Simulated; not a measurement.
NbB$_{2}$ in space group P6/mmm (No. 191; Nb on 1a, B on 2d), PBEsol (plane waves, PAW), all energies at zero smearing, with the estimated change up to a 700 eV cutoff added, with one set of potentials and settings (totals compare only within such a set). Cell of 3 atoms (1 Nb, 2 B): -4803.158 eV.

```tsv
element	reference phase	E (eV/atom)
Nb	Im-3m, 1 atoms in the cell	-4495.4542
B	R-3m, 12 atoms in the cell	-152.6698
```

Formation energy per atom, worked out: (-4803.158 − 1×(-4495.4542) − 2×(-152.6698))/3 = -0.788 eV/atom (-76 kJ per mol of atoms), at 0 K, without zero-point energy or fitted corrections.

Measured, for comparison: ΔH_f (eV/atom) -0.62 [room temperature; 298 K; as given in Amanda Wang, Ryan Kingsbury, Matthew McDermott et al., Scientific Reports (2021), doi:10.1038/s41598-021-94550-5] against -0.79. The calculation is for a static lattice.

The first step of the workflow began from a Materials Project structure, measured or hypothetical; the Crystallography Open Database files this formula in space group No. 191, but the cells were not matched. Its standing as an ambient phase is unchecked. Symmetry was held in the PBEsol relaxation; of distortions, only those at the zone centre were tested. No spin polarisation was allowed. The references are the lowest solids computed at this level, not always the standard phases.

Potentials: the later of the program's two PAW sets.
